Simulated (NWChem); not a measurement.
# HF/def2-SVPD run of P2 (diphosphorus)

Aim: the vertical ionisation energy of P2 (diphosphorus) at HF/def2-SVPD, from 2 runs. 

The results are computed with NWChem 7.3.0.

**The experiment to reproduce.**

NIST CCCBDB quotes, for the gas: vertical ionisation energy 10.62 eV.

How close the calculation comes is told below.

## 1. The structure to begin with

The species is P2 (2 atoms), meant as a singlet with charge 0. As SMILES, `P#P`. The bond length is the measured one.

Bond lengths: P1–P2 1.893 Å.

## 2. A single-point energy at HF/def2-SVPD

Input file work.nw:

```
START work
TITLE "diphosphorus"
memory total 2200 mb
charge 0

GEOMETRY units angstrom noautosym nocenter noautoz
  P      0.000000     0.000000     0.000000
  P      0.000000     0.000000     1.893400
END

BASIS spherical bse
  * library def2-SVPD
END

SCF
  thresh 1e-08
  maxiter 80
  noprint "final vectors analysis"
END

TASK scf
```

Run with:

```console
$ nwchem work.nw > work.out
```

Output:

```text
[...]
  functions       =    48
[...]
  wavefunction    = RHF
[...]
         Total SCF energy =   -681.250133654634
      One-electron energy =  -1068.253466940244
      Two-electron energy =    324.119166693801
 Nuclear repulsion energy =     62.884166591809
        Time for solution =      1.4s
[...]
```

Wall time 2 s (1 thread of Intel Xeon Platinum 8259CL at 2.50GHz (Skylake/Cascade Lake), shared host); peak memory 0.099 GiB.

## 3. The doublet cation

Input file p2.nw:

```
start p2
title "P2"
memory stack 880 mb heap 220 mb global 1100 mb
charge 1

geometry units angstrom noautosym nocenter noautoz
   P        0.000000       0.000000       0.000000
   P        0.000000       0.000000       1.893400
end

basis "ao basis" spherical bse
   * library def2-SVPD
end

scf
   nopen 1
   uhf
   thresh 1e-08
   maxiter 80
   print low
end

task scf
```

Run with:

```console
$ nwchem p2.nw > p2.out
```

Output:

```text
[...]
  functions       =    48
[...]
  wavefunction    = UHF
[...]
         Total SCF energy =   -680.876325423197
      One electron energy =  -1059.020351606835
      Two electron energy =    315.259859591828
 Nuclear repulsion energy =     62.884166591809
                       Sz =      0.5000
                 Sz(Sz+1) =      0.7500
                      S^2 =      0.7830
[...]
```

It took 2.7 s on 1 thread of Intel Xeon Platinum 8259CL at 2.50GHz (Skylake/Cascade Lake), shared host; peak memory 0.099 GiB.

## 4. Summary of results

Level: HF/def2-SVPD.

| quantity | value |
| --- | --- |
| singlet P2: total energy | -681.25013 Eh |
| singlet P2: dipole moment | 0.00 D |
| doublet cation: total energy | -680.87633 Eh |
| doublet cation: ⟨S²⟩ | 0.783 |
| vertical ionisation energy (to the doublet cation) | 10.172 eV |

The vertical ionisation energy comes to 10.17 eV (235 kcal/mol). The measured vertical value is 10.62 eV (NIST CCCBDB): this level is 0.45 eV (4 %) too low.
